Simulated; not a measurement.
**SiNH₄+ (triplet): inputs that go wrong**

2 inputs are run for SiNH₄+ (triplet) as typed; the log has to tell whether the result can be used and what must change.

Method: the settings change from run to run; program: unnamed code, Gaussian basis.

21 further runs of the same task are left out: 1 for a known fault of the program, 11 that didn't finish, 9 set aside as unsound or not needed.

### Step 1. What is computed

The geometry is a PBE0/def2-TZVP stationary point (not a proven minimum) of the parent state, kept for this charge and spin.

6 atoms, charge 1, spin multiplicity 3.

Atoms are counted from 1 here; the program's logs count them from 0.

Bond lengths: Si1–N2 1.725 Å, Si1–H3 1.493 Å, Si1–H4 1.493 Å, N2–H5 1.008 Å, N2–H6 1.008 Å. Angles: N2–Si1–H3 107.3°, N2–Si1–H4 107.3°, H3–Si1–H4 110.5°, Si1–N2–H5 119.9°, Si1–N2–H6 119.9°, H5–N2–H6 110.9°.

### Step 2. Attempt 1

Contents of in.yaml:

```yaml
crystal:
  periodic: [false, false, false]
  atoms:
    - {symbol: Si, position_ang: [-0.090650, 0.000000, 0.595316]}
    - {symbol: N, position_ang: [0.112778, 0.000000, -1.117785]}
    - {symbol: H, position_ang: [0.579153, -1.226824, 1.121000]}
    - {symbol: H, position_ang: [0.579153, 1.226824, 1.121000]}
    - {symbol: H, position_ang: [-0.099805, -0.830073, -1.648445]}
    - {symbol: H, position_ang: [-0.099805, 0.830073, -1.648445]}
basis:
  gaussian: {orbitals: def2-SVP}
total_charge: 1
magnetization: {spin_polarized: false, initial_magnetization: 2}
correlation: {method: ccsd_t, frozen_orbitals: {Si: 20}}
scf: {lower_state_search: full}
```

The run is started by

```
> dft run in.yaml --threads 1 --pin off --events-out ev --progress --plain --max-ram 2393MiB
```

Log:

```text
Functional definition: HF
  name "HF"
  cite "Fock, Z. Phys. 61, 126 (1930) doi:10.1007/BF01340294"
  parent pbe
  exchange = exact_x
  correlation = 0
Error: "frozen_orbitals" has no count for N
```

It took 0.03 s on 1 thread of Arm Neoverse V1, shared host.

Diagnosis: The run was refused. The frozen-orbital counts are incomplete or too large. Fix: leave frozen_orbitals out, or give each element a count that its core has.

### Step 3. Attempt 2

Contents of in.yaml:

```yaml
crystal:
  periodic: [false, false, false]
  atoms:
    - {symbol: Si, position_ang: [-0.090650, 0.000000, 0.595316]}
    - {symbol: N, position_ang: [0.112778, 0.000000, -1.117785]}
    - {symbol: H, position_ang: [0.579153, -1.226824, 1.121000]}
    - {symbol: H, position_ang: [0.579153, 1.226824, 1.121000]}
    - {symbol: H, position_ang: [-0.099805, -0.830073, -1.648445]}
    - {symbol: H, position_ang: [-0.099805, 0.830073, -1.648445]}
basis:
  gaussian: {orbitals: 6-31G}
total_charge: 1
magnetization: {spin_polarized: false, initial_magnetization: 2}
correlation: {method: fic_mrcisd_q, electrons: outside_noble_gas}
output: {forces: true}
```

The command is unchanged.

Log:

```text
Error: this correlation method needs an active space: name one as the reference
```

Wall time 0.03 s (1 thread of Arm Neoverse V1, shared host).

Diagnosis: The run was refused. This method needs an active space and has none. Fix: add an active_space block.

### Step 4. Summary

```tsv
attempt	level	ended	cause	time
1	CCSD(T) on ROHF/def2-SVP	refused	the frozen-orbital counts are incomplete or too large	0.03 s
2	'fic_mrcisd_q'/6-31G	refused	this method needs an active space and has none	0.03 s
```

2 refused.
